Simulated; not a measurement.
According to the unnamed program at the PBE+D3(BJ) level (PAW), SnS in the orthorhombic phase (Pnma; Sn on 4c, S on 4c) relaxes to a = 11.161 Å, b = 3.999 Å, c = 4.262 Å. Sn has 3 nearest neighbours from 2.64 Å (trigonal pyramidal); S has 3 nearest neighbours from 2.64 Å (trigonal pyramidal). Its formation energy from the elements is -0.52 eV/atom, with no fitted shifts.

It is gapped at this level: 0.65 eV (indirect). Gap from PBE+D3(BJ) with spin–orbit coupling: 0.63 eV. The electron mass is 0.093, 0.18, 0.80 mₑ (principal values). The hole mass is 0.17, 0.17, 1.9 mₑ (principal values).

The bulk modulus is 34.1 GPa.

Measured, for comparison: gap (eV) 1.08 [compiled measured gap; temperature not stated; as given in Manish Kothakonda, Aaron D. Kaplan, Eric B. Isaacs et al., ACS Materials Au (2022), arXiv:2208.02841] against 0.65 (0.63 with spin–orbit coupling). The calculation is for a static lattice.

Symmetry was held in the PBE+D3(BJ) relaxation. The references are the lowest solids computed at this level, not always the standard phases. Spin–orbit coupling is left out wherever it is not named.

Potentials: the later of the program's two PAW sets.
